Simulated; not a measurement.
# Be2H2 (singlet): PBE, r2SCAN, PBE0, B3LYP, r2SCANh over a scan of the angle Be2–Be1–H3, 6-31G, part 2 of 3

Gaussian basis; 6-31G, all electrons in the functionals. Earlier steps stand in the parts before.

### 18 PBE0, 108.6°

Input file in.yaml:

```yaml
crystal:
  periodic: [false, false, false]
  atoms:
    - {symbol: Be, position_ang: [-0.693410, 0.000000, 0.854905]}
    - {symbol: Be, position_ang: [0.535213, 0.000000, -0.854905]}
    - {symbol: H, position_ang: [0.092923, 0.000000, 1.949202]}
    - {symbol: H, position_ang: [1.321545, 0.000000, -1.949202]}
basis:
  gaussian: {orbitals: 6-31G}
hamiltonian: {xc: {name: PBE0}}
output: {forces: true, orbitals: {seedname: orbitals}}
```

Command:

```sh
dft run in.yaml --threads 1 --pin off --events-out ev --progress --plain --max-ram 2393MiB
```

The program printed, shortened:

```text
Functional definition: PBE0
  name "PBE0"
  cite "Adamo & Barone, J. Chem. Phys. 110, 6158 (1999) doi:10.1063/1.478522"
  cite "Perdew, Burke & Ernzerhof, Phys. Rev. Lett. 77, 3865 (1996) doi:10.1103/PhysRevLett.77.3865"
  parent pbe
[...]
314 factors; integrals over basis functions are off by at most 2.1e-4 eV
[...]
Total energy: -830.33981619 eV, -30.5144254203 hartree
Atom 0 at    -0.693410     0.000000     0.854905 Å, force     1.482030     0.000000    -0.509678 eV/Å
Atom 1 at     0.535213     0.000000    -0.854905 Å, force    -1.045309    -0.000000    -0.476524 eV/Å
Atom 2 at     0.092923     0.000000     1.949202 Å, force    -0.708532    -0.000000     0.937586 eV/Å
Atom 3 at     1.321545     0.000000    -1.949202 Å, force     0.271811     0.000000     0.048616 eV/Å
Dipole moment:    -0.370753    -0.000000     0.158027 e Å
```

It took 0.24 s on 1 thread of INTEL XEON PLATINUM 8581C at 2.10GHz, shared host.

### 19 PBE0, 119.9°

Input file in.yaml:

```yaml
crystal:
  periodic: [false, false, false]
  atoms:
    - {symbol: Be, position_ang: [-0.595037, 0.000000, 0.911231]}
    - {symbol: Be, position_ang: [0.459283, 0.000000, -0.911231]}
    - {symbol: H, position_ang: [0.079740, 0.000000, 2.077628]}
    - {symbol: H, position_ang: [1.134061, 0.000000, -2.077628]}
basis:
  gaussian: {orbitals: 6-31G}
hamiltonian: {xc: {name: PBE0}}
output: {orbitals: {seedname: orbitals}}
```

The command is unchanged.

The program printed, shortened:

```text
Functional definition: PBE0
  name "PBE0"
  cite "Adamo & Barone, J. Chem. Phys. 110, 6158 (1999) doi:10.1063/1.478522"
  cite "Perdew, Burke & Ernzerhof, Phys. Rev. Lett. 77, 3865 (1996) doi:10.1103/PhysRevLett.77.3865"
  parent pbe
[...]
314 factors; integrals over basis functions are off by at most 2.1e-4 eV
[...]
mean field -830.61534067 eV, -30.5245507584 hartree, gradient 1.7e-5 eV, S^2 0.000000; 0 other end points of the search recorded, 0 dependent functions left out
reference -830.61536332 eV, -30.5245515906 hartree; 5, 5 occupied and 17, 17 virtual orbitals, 314 factors
Total energy: -830.61536332 eV, -30.5245515906 hartree
```

It took 0.21 s on 1 thread of INTEL XEON PLATINUM 8581C at 2.10GHz, shared host.

Orbitals, density, ELF and potential are computed afterwards from the orbital file.

Frontier orbitals at PBE0/6-31G, with the share of their density that lies nearest to each atom:

| orbital | energy (eV) | lies on |
| --- | --- | --- |
| HOMO | -6.30 | Be1, Be2 about 38 % each; H3 16 %; H4 9 % |
| LUMO | -1.88 | Be1 60 %; Be2 26 %; H3 10 % |

ELF in a plane through or near 4 of the atoms.

Values, 10 rows by 14 columns:
```
0.00 0.00 0.00 0.00 0.00 0.00 0.00 0.00 0.00 0.00 0.00 0.00 0.00 0.00
0.00 0.00 0.00 0.00 0.00 0.00 0.00 0.00 0.00 0.01 0.01 0.00 0.00 0.00
0.00 0.00 0.07 0.75 0.83 0.30 0.03 0.03 0.04 0.81 0.96 0.43 0.00 0.00
0.00 0.01 0.81 1.00 1.00 0.83 0.13 0.27 0.22 0.99 1.00 0.99 0.11 0.00
0.00 0.11 1.00 1.00 1.00 0.45 0.03 0.92 0.40 1.00 1.00 1.00 0.39 0.00
0.00 0.07 0.99 1.00 1.00 0.43 0.62 0.99 0.07 0.61 1.00 1.00 0.33 0.00
0.00 0.00 0.79 0.99 0.89 0.19 0.81 1.00 0.18 0.08 0.97 0.91 0.03 0.00
0.00 0.00 0.04 0.44 0.22 0.15 0.93 1.00 0.88 0.02 0.24 0.16 0.00 0.00
0.00 0.00 0.00 0.00 0.01 0.07 0.88 1.00 0.94 0.08 0.01 0.00 0.00 0.00
0.00 0.00 0.00 0.00 0.00 0.00 0.09 0.36 0.23 0.02 0.00 0.00 0.00 0.00
```
The map spans 9.7 Å across and 6.3 Å up, centred on the molecule. Atoms in the plane (x, y in Å): Be1 (1.1, -0.5), Be2 (-0.9, -0.1), H3 (2.0, 0.5), H4 (-2.2, 0.2).

log10 of the density (e/Å³) in the same plane.

Ten even steps from '0' (-4.0) to '9' (1.2):
```
0000000000000000000000000000
0000000000000000000000000000
0000001111111000111111000000
0000112222222222223332210000
0001223333333333334443221000
0001234444444333445544331000
0012345555544444455655432100
0012445666555555566766442100
0023456777666666667776542100
0023457777798666667776542200
0023456777898666787766542100
0023456666787667997665432100
0012345555566666776555432100
0001234455555666655544321000
0001223344455555554443221000
0000122333444555544332210000
0000011223334444443322100000
0000000011223333332211000000
0000000001122222222110000000
0000000000011122211100000000
```
The map spans 9.7 Å across and 6.3 Å up, centred on the molecule. Atoms in the plane (x, y in Å): Be1 (1.1, -0.5), Be2 (-0.9, -0.1), H3 (2.0, 0.5), H4 (-2.2, 0.2).

On the surface of density 0.002 e/bohr³ the electrostatic potential runs from -0.83 to 3.69 V.

### 20 PBE0, 143.8°

Input file in.yaml:

```yaml
crystal:
  periodic: [false, false, false]
  atoms:
    - {symbol: Be, position_ang: [-0.369170, 0.000000, 1.000636]}
    - {symbol: Be, position_ang: [0.284947, 0.000000, -1.000636]}
    - {symbol: H, position_ang: [0.049472, 0.000000, 2.281473]}
    - {symbol: H, position_ang: [0.703589, 0.000000, -2.281473]}
basis:
  gaussian: {orbitals: 6-31G}
hamiltonian: {xc: {name: PBE0}}
output: {forces: true, orbitals: {seedname: orbitals}}
```

The command is unchanged.

The program printed, shortened:

```text
Functional definition: PBE0
  name "PBE0"
  cite "Adamo & Barone, J. Chem. Phys. 110, 6158 (1999) doi:10.1063/1.478522"
  cite "Perdew, Burke & Ernzerhof, Phys. Rev. Lett. 77, 3865 (1996) doi:10.1103/PhysRevLett.77.3865"
  parent pbe
[...]
314 factors; integrals over basis functions are off by at most 2.0e-4 eV
[...]
Total energy: -831.04272287 eV, -30.5402567646 hartree
Atom 0 at    -0.369170     0.000000     1.000636 Å, force     0.923853    -0.000000    -0.228116 eV/Å
Atom 1 at     0.284947     0.000000    -1.000636 Å, force    -0.552564     0.000000    -0.033575 eV/Å
Atom 2 at     0.049472     0.000000     2.281473 Å, force    -0.498468    -0.000000     0.319213 eV/Å
Atom 3 at     0.703589     0.000000    -2.281473 Å, force     0.127178    -0.000000    -0.057522 eV/Å
Dipole moment:    -0.211340    -0.000000     0.032507 e Å
```

Run time: 0.27 s. Hardware: 1 thread of INTEL XEON PLATINUM 8581C at 2.10GHz, shared host.

### 21 PBE0, 156.3°

Input file in.yaml:

```yaml
crystal:
  periodic: [false, false, false]
  atoms:
    - {symbol: Be, position_ang: [-0.354535, 0.000000, 1.030295]}
    - {symbol: Be, position_ang: [0.077822, 0.000000, -1.030295]}
    - {symbol: H, position_ang: [-0.077822, 0.000000, 2.349095]}
    - {symbol: H, position_ang: [0.354535, 0.000000, -2.349095]}
basis:
  gaussian: {orbitals: 6-31G}
hamiltonian: {xc: {name: PBE0}}
output: {forces: true, orbitals: {seedname: orbitals}}
```

The command is unchanged.

The program printed, shortened:

```text
Functional definition: PBE0
  name "PBE0"
  cite "Adamo & Barone, J. Chem. Phys. 110, 6158 (1999) doi:10.1063/1.478522"
  cite "Perdew, Burke & Ernzerhof, Phys. Rev. Lett. 77, 3865 (1996) doi:10.1103/PhysRevLett.77.3865"
  parent pbe
[...]
314 factors; integrals over basis functions are off by at most 1.8e-4 eV
[...]
Total energy: -831.18280924 eV, -30.5454048437 hartree
Atom 0 at    -0.354535     0.000000     1.030295 Å, force     0.640278    -0.000000    -0.177774 eV/Å
Atom 1 at     0.077822     0.000000    -1.030295 Å, force    -0.372093     0.000000     0.063158 eV/Å
Atom 2 at    -0.077822     0.000000     2.349095 Å, force    -0.349914    -0.000000     0.183879 eV/Å
Atom 3 at     0.354535     0.000000    -2.349095 Å, force     0.081729    -0.000000    -0.069262 eV/Å
Dipole moment:    -0.140380    -0.000000     0.012962 e Å
```

It took 0.27 s on 1 thread of INTEL XEON PLATINUM 8581C at 2.10GHz, shared host.

### 22 PBE0, 180.0°

Input file in.yaml:

```yaml
crystal:
  periodic: [false, false, false]
  atoms:
    - {symbol: Be, position_ang: [0.000000, 0.000000, 1.052730]}
    - {symbol: Be, position_ang: [0.000000, 0.000000, -1.052730]}
    - {symbol: H, position_ang: [0.000000, 0.000000, 2.400248]}
    - {symbol: H, position_ang: [0.000000, 0.000000, -2.400248]}
basis:
  gaussian: {orbitals: 6-31G}
hamiltonian: {xc: {name: PBE0}}
output: {orbitals: {seedname: orbitals}}
```

Same command.

The program printed, shortened:

```text
Functional definition: PBE0
  name "PBE0"
  cite "Adamo & Barone, J. Chem. Phys. 110, 6158 (1999) doi:10.1063/1.478522"
  cite "Perdew, Burke & Ernzerhof, Phys. Rev. Lett. 77, 3865 (1996) doi:10.1103/PhysRevLett.77.3865"
  parent pbe
[...]
314 factors; integrals over basis functions are off by at most 1.7e-4 eV
[...]
mean field -831.29029858 eV, -30.5493550039 hartree, gradient 5.5e-5 eV, S^2 0.000000; 0 other end points of the search recorded, 0 dependent functions left out
reference -831.29032194 eV, -30.5493558624 hartree; 5, 5 occupied and 17, 17 virtual orbitals, 314 factors
Total energy: -831.29032194 eV, -30.5493558624 hartree
```

Wall time 0.21 s (1 thread of INTEL XEON PLATINUM 8581C at 2.10GHz, shared host).

### 23 B3LYP, 68.0°

Input file in.yaml:

```yaml
crystal:
  periodic: [false, false, false]
  atoms:
    - {symbol: Be, position_ang: [-0.985128, 0.000000, 0.588679]}
    - {symbol: Be, position_ang: [0.760378, 0.000000, -0.588679]}
    - {symbol: H, position_ang: [0.132015, 0.000000, 1.342202]}
    - {symbol: H, position_ang: [1.877521, 0.000000, -1.342202]}
basis:
  gaussian: {orbitals: 6-31G}
magnetization: {spin_polarized: true, initial_magnetization: 0}
hamiltonian: {xc: {name: B3LYP}}
```

The command is unchanged.

The program printed, shortened:

```text
Functional definition: B3LYP
  name "B3LYP"
  cite "Stephens, Devlin, Chabalowski & Frisch, J. Phys. Chem. 98, 11623 (1994) doi:10.1021/j100096a001"
  cite "Becke, Phys. Rev. A 38, 3098 (1988) doi:10.1103/PhysRevA.38.3098"
  cite "Lee, Yang & Parr, Phys. Rev. B 37, 785 (1988) doi:10.1103/PhysRevB.37.785"
  cite "Vosko, Wilk & Nusair, Can. J. Phys. 58, 1200 (1980) doi:10.1139/p80-159"
[...]
314 factors; integrals over basis functions are off by at most 2.1e-4 eV
[...]
mean field -831.46544541 eV, -30.5557915313 hartree, gradient 1.3e-5 eV, S^2 0.477820; 6 other end points of the search recorded, 0 dependent functions left out
reference -831.46564550 eV, -30.5557988844 hartree; 5, 5 occupied and 17, 17 virtual orbitals, 314 factors
Total energy: -831.46564550 eV, -30.5557988844 hartree
```

It took 0.85 s on 1 thread of INTEL XEON PLATINUM 8581C at 2.10GHz, shared host.

From the report: ⟨S²⟩ of the determinant 0.478 (pure singlet: 0.00).

### 24 B3LYP, 85.0°

Input file in.yaml:

```yaml
crystal:
  periodic: [false, false, false]
  atoms:
    - {symbol: Be, position_ang: [-0.876091, 0.000000, 0.711214]}
    - {symbol: Be, position_ang: [0.676217, 0.000000, -0.711214]}
    - {symbol: H, position_ang: [0.117403, 0.000000, 1.621584]}
    - {symbol: H, position_ang: [1.669711, 0.000000, -1.621584]}
basis:
  gaussian: {orbitals: 6-31G}
magnetization: {spin_polarized: true, initial_magnetization: 0}
hamiltonian: {xc: {name: B3LYP}}
```

Launched as before.

The program printed, shortened:

```text
Functional definition: B3LYP
  name "B3LYP"
  cite "Stephens, Devlin, Chabalowski & Frisch, J. Phys. Chem. 98, 11623 (1994) doi:10.1021/j100096a001"
  cite "Becke, Phys. Rev. A 38, 3098 (1988) doi:10.1103/PhysRevA.38.3098"
  cite "Lee, Yang & Parr, Phys. Rev. B 37, 785 (1988) doi:10.1103/PhysRevB.37.785"
  cite "Vosko, Wilk & Nusair, Can. J. Phys. 58, 1200 (1980) doi:10.1139/p80-159"
[...]
314 factors; integrals over basis functions are off by at most 2.1e-4 eV
[...]
mean field -831.83331414 eV, -30.5693104576 hartree, gradient 3.5e-6 eV, S^2 0.000000; 3 other end points of the search recorded, 0 dependent functions left out
reference -831.83351661 eV, -30.5693178985 hartree; 5, 5 occupied and 17, 17 virtual orbitals, 314 factors
Total energy: -831.83351661 eV, -30.5693178985 hartree
```

Wall time 0.51 s (1 thread of INTEL XEON PLATINUM 8581C at 2.10GHz, shared host).

From the report: ⟨S²⟩ of the determinant 0.000 (pure singlet: 0.00).

### 25 B3LYP, 108.6°

Input file in.yaml:

```yaml
crystal:
  periodic: [false, false, false]
  atoms:
    - {symbol: Be, position_ang: [-0.693410, 0.000000, 0.854905]}
    - {symbol: Be, position_ang: [0.535213, 0.000000, -0.854905]}
    - {symbol: H, position_ang: [0.092923, 0.000000, 1.949202]}
    - {symbol: H, position_ang: [1.321545, 0.000000, -1.949202]}
basis:
  gaussian: {orbitals: 6-31G}
hamiltonian: {xc: {name: B3LYP}}
```

Launched as before.

The program printed, shortened:

```text
Functional definition: B3LYP
  name "B3LYP"
  cite "Stephens, Devlin, Chabalowski & Frisch, J. Phys. Chem. 98, 11623 (1994) doi:10.1021/j100096a001"
  cite "Becke, Phys. Rev. A 38, 3098 (1988) doi:10.1103/PhysRevA.38.3098"
  cite "Lee, Yang & Parr, Phys. Rev. B 37, 785 (1988) doi:10.1103/PhysRevB.37.785"
  cite "Vosko, Wilk & Nusair, Can. J. Phys. 58, 1200 (1980) doi:10.1139/p80-159"
[...]
314 factors; integrals over basis functions are off by at most 2.1e-4 eV
[...]
mean field -832.54793293 eV, -30.5955722140 hartree, gradient 1.1e-5 eV, S^2 0.000000; 0 other end points of the search recorded, 0 dependent functions left out
reference -832.54813564 eV, -30.5955796632 hartree; 5, 5 occupied and 17, 17 virtual orbitals, 314 factors
Total energy: -832.54813564 eV, -30.5955796632 hartree
```

It took 0.24 s on 1 thread of INTEL XEON PLATINUM 8581C at 2.10GHz, shared host.

### 26 B3LYP, 119.9°

Input file in.yaml:

```yaml
crystal:
  periodic: [false, false, false]
  atoms:
    - {symbol: Be, position_ang: [-0.595037, 0.000000, 0.911231]}
    - {symbol: Be, position_ang: [0.459283, 0.000000, -0.911231]}
    - {symbol: H, position_ang: [0.079740, 0.000000, 2.077628]}
    - {symbol: H, position_ang: [1.134061, 0.000000, -2.077628]}
basis:
  gaussian: {orbitals: 6-31G}
hamiltonian: {xc: {name: B3LYP}}
```

Same command.

The program printed, shortened:

```text
Functional definition: B3LYP
  name "B3LYP"
  cite "Stephens, Devlin, Chabalowski & Frisch, J. Phys. Chem. 98, 11623 (1994) doi:10.1021/j100096a001"
  cite "Becke, Phys. Rev. A 38, 3098 (1988) doi:10.1103/PhysRevA.38.3098"
  cite "Lee, Yang & Parr, Phys. Rev. B 37, 785 (1988) doi:10.1103/PhysRevB.37.785"
  cite "Vosko, Wilk & Nusair, Can. J. Phys. 58, 1200 (1980) doi:10.1139/p80-159"
[...]
314 factors; integrals over basis functions are off by at most 2.1e-4 eV
[...]
mean field -832.83069979 eV, -30.6059637042 hartree, gradient 1.4e-5 eV, S^2 0.000000; 0 other end points of the search recorded, 0 dependent functions left out
reference -832.83090070 eV, -30.6059710876 hartree; 5, 5 occupied and 17, 17 virtual orbitals, 314 factors
Total energy: -832.83090070 eV, -30.6059710876 hartree
```

Wall time 0.22 s (1 thread of INTEL XEON PLATINUM 8581C at 2.10GHz, shared host).

### 27 B3LYP, 143.8°

Input file in.yaml:

```yaml
crystal:
  periodic: [false, false, false]
  atoms:
    - {symbol: Be, position_ang: [-0.369170, 0.000000, 1.000636]}
    - {symbol: Be, position_ang: [0.284947, 0.000000, -1.000636]}
    - {symbol: H, position_ang: [0.049472, 0.000000, 2.281473]}
    - {symbol: H, position_ang: [0.703589, 0.000000, -2.281473]}
basis:
  gaussian: {orbitals: 6-31G}
hamiltonian: {xc: {name: B3LYP}}
```

The command is unchanged.

The program printed, shortened:

```text
Functional definition: B3LYP
  name "B3LYP"
  cite "Stephens, Devlin, Chabalowski & Frisch, J. Phys. Chem. 98, 11623 (1994) doi:10.1021/j100096a001"
  cite "Becke, Phys. Rev. A 38, 3098 (1988) doi:10.1103/PhysRevA.38.3098"
  cite "Lee, Yang & Parr, Phys. Rev. B 37, 785 (1988) doi:10.1103/PhysRevB.37.785"
  cite "Vosko, Wilk & Nusair, Can. J. Phys. 58, 1200 (1980) doi:10.1139/p80-159"
[...]
314 factors; integrals over basis functions are off by at most 2.0e-4 eV
[...]
mean field -833.26979734 eV, -30.6221002416 hartree, gradient 2.5e-5 eV, S^2 0.000000; 0 other end points of the search recorded, 0 dependent functions left out
reference -833.26999908 eV, -30.6221076554 hartree; 5, 5 occupied and 17, 17 virtual orbitals, 314 factors
Total energy: -833.26999908 eV, -30.6221076554 hartree
```

Wall time 0.24 s (1 thread of INTEL XEON PLATINUM 8581C at 2.10GHz, shared host).

### 28 B3LYP, 156.3°

Input file in.yaml:

```yaml
crystal:
  periodic: [false, false, false]
  atoms:
    - {symbol: Be, position_ang: [-0.354535, 0.000000, 1.030295]}
    - {symbol: Be, position_ang: [0.077822, 0.000000, -1.030295]}
    - {symbol: H, position_ang: [-0.077822, 0.000000, 2.349095]}
    - {symbol: H, position_ang: [0.354535, 0.000000, -2.349095]}
basis:
  gaussian: {orbitals: 6-31G}
hamiltonian: {xc: {name: B3LYP}}
```

The command is unchanged.

The program printed, shortened:

```text
Functional definition: B3LYP
  name "B3LYP"
  cite "Stephens, Devlin, Chabalowski & Frisch, J. Phys. Chem. 98, 11623 (1994) doi:10.1021/j100096a001"
  cite "Becke, Phys. Rev. A 38, 3098 (1988) doi:10.1103/PhysRevA.38.3098"
  cite "Lee, Yang & Parr, Phys. Rev. B 37, 785 (1988) doi:10.1103/PhysRevB.37.785"
  cite "Vosko, Wilk & Nusair, Can. J. Phys. 58, 1200 (1980) doi:10.1139/p80-159"
[...]
314 factors; integrals over basis functions are off by at most 1.8e-4 eV
[...]
mean field -833.41432374 eV, -30.6274114889 hartree, gradient 2.1e-5 eV, S^2 0.000000; 0 other end points of the search recorded, 0 dependent functions left out
reference -833.41452790 eV, -30.6274189916 hartree; 5, 5 occupied and 17, 17 virtual orbitals, 314 factors
Total energy: -833.41452790 eV, -30.6274189916 hartree
```

Run time: 0.24 s. Hardware: 1 thread of INTEL XEON PLATINUM 8581C at 2.10GHz, shared host.

### 29 B3LYP, 180.0°

Input file in.yaml:

```yaml
crystal:
  periodic: [false, false, false]
  atoms:
    - {symbol: Be, position_ang: [0.000000, 0.000000, 1.052730]}
    - {symbol: Be, position_ang: [0.000000, 0.000000, -1.052730]}
    - {symbol: H, position_ang: [0.000000, 0.000000, 2.400248]}
    - {symbol: H, position_ang: [0.000000, 0.000000, -2.400248]}
basis:
  gaussian: {orbitals: 6-31G}
hamiltonian: {xc: {name: B3LYP}}
```

The command is unchanged.

The program printed, shortened:

```text
Functional definition: B3LYP
  name "B3LYP"
  cite "Stephens, Devlin, Chabalowski & Frisch, J. Phys. Chem. 98, 11623 (1994) doi:10.1021/j100096a001"
  cite "Becke, Phys. Rev. A 38, 3098 (1988) doi:10.1103/PhysRevA.38.3098"
  cite "Lee, Yang & Parr, Phys. Rev. B 37, 785 (1988) doi:10.1103/PhysRevB.37.785"
  cite "Vosko, Wilk & Nusair, Can. J. Phys. 58, 1200 (1980) doi:10.1139/p80-159"
[...]
314 factors; integrals over basis functions are off by at most 1.7e-4 eV
[...]
mean field -833.52595909 eV, -30.6315140124 hartree, gradient 1.9e-6 eV, S^2 0.000000; 0 other end points of the search recorded, 0 dependent functions left out
reference -833.52616667 eV, -30.6315216409 hartree; 5, 5 occupied and 17, 17 virtual orbitals, 314 factors
Total energy: -833.52616667 eV, -30.6315216409 hartree
```

It took 0.24 s on 1 thread of INTEL XEON PLATINUM 8581C at 2.10GHz, shared host.

### 30 r2SCANh, 68.0°

Input file in.yaml:

```yaml
crystal:
  periodic: [false, false, false]
  atoms:
    - {symbol: Be, position_ang: [-0.985128, 0.000000, 0.588679]}
    - {symbol: Be, position_ang: [0.760378, 0.000000, -0.588679]}
    - {symbol: H, position_ang: [0.132015, 0.000000, 1.342202]}
    - {symbol: H, position_ang: [1.877521, 0.000000, -1.342202]}
basis:
  gaussian: {orbitals: 6-31G}
magnetization: {spin_polarized: true, initial_magnetization: 0}
hamiltonian: {xc: {name: r2SCANh}}
```

The command is unchanged.

The program printed, shortened:

```text
Functional definition: r2SCANh
  name "r2SCANh"
  cite "Bursch, Neugebauer, Ehlert & Grimme, J. Chem. Phys. 156, 134105 (2022) doi:10.1063/5.0086040"
  cite "Furness, Kaplan, Ning, Perdew & Sun, J. Phys. Chem. Lett. 11, 8208 (2020) doi:10.1021/acs.jpclett.0c02405"
  cite "Furness, Kaplan, Ning, Perdew & Sun, J. Phys. Chem. Lett. 11, 9248 (2020) doi:10.1021/acs.jpclett.0c03077"
  parent r2scan
[...]
314 factors; integrals over basis functions are off by at most 2.1e-4 eV
[...]
mean field -830.25377069 eV, -30.5112633068 hartree, gradient 2.4e-5 eV, S^2 0.617075; 6 other end points of the search recorded, 0 dependent functions left out
reference -830.25378078 eV, -30.5112636776 hartree; 5, 5 occupied and 17, 17 virtual orbitals, 314 factors
Total energy: -830.25378078 eV, -30.5112636776 hartree
```

It took 1.8 s on 1 thread of INTEL XEON PLATINUM 8581C at 2.10GHz, shared host.

From the report: ⟨S²⟩ of the determinant 0.617 (pure singlet: 0.00). The determinant is far from a pure spin state, so its energy mixes those of several spin states (harmless only where they are near-degenerate, as at dissociation).

### 31 r2SCANh, 85.0°

Input file in.yaml:

```yaml
crystal:
  periodic: [false, false, false]
  atoms:
    - {symbol: Be, position_ang: [-0.876091, 0.000000, 0.711214]}
    - {symbol: Be, position_ang: [0.676217, 0.000000, -0.711214]}
    - {symbol: H, position_ang: [0.117403, 0.000000, 1.621584]}
    - {symbol: H, position_ang: [1.669711, 0.000000, -1.621584]}
basis:
  gaussian: {orbitals: 6-31G}
magnetization: {spin_polarized: true, initial_magnetization: 0}
hamiltonian: {xc: {name: r2SCANh}}
```

The command is unchanged.

The program printed, shortened:

```text
Functional definition: r2SCANh
  name "r2SCANh"
  cite "Bursch, Neugebauer, Ehlert & Grimme, J. Chem. Phys. 156, 134105 (2022) doi:10.1063/5.0086040"
  cite "Furness, Kaplan, Ning, Perdew & Sun, J. Phys. Chem. Lett. 11, 8208 (2020) doi:10.1021/acs.jpclett.0c02405"
  cite "Furness, Kaplan, Ning, Perdew & Sun, J. Phys. Chem. Lett. 11, 9248 (2020) doi:10.1021/acs.jpclett.0c03077"
  parent r2scan
[...]
314 factors; integrals over basis functions are off by at most 2.1e-4 eV
[...]
mean field -830.49606425 eV, -30.5201674309 hartree, gradient 1.3e-5 eV, S^2 0.259554; 4 other end points of the search recorded, 0 dependent functions left out
reference -830.49607424 eV, -30.5201677979 hartree; 5, 5 occupied and 17, 17 virtual orbitals, 314 factors
Total energy: -830.49607424 eV, -30.5201677979 hartree
```

It took 1.2 s on 1 thread of INTEL XEON PLATINUM 8581C at 2.10GHz, shared host.

From the report: ⟨S²⟩ of the determinant 0.260 (pure singlet: 0.00).

(Part 2 of 3 ends here.)

Hardware used for the timed runs behind this: one thread of Intel Xeon Platinum 8581C. The machines were shared with other jobs. The program was a development build.
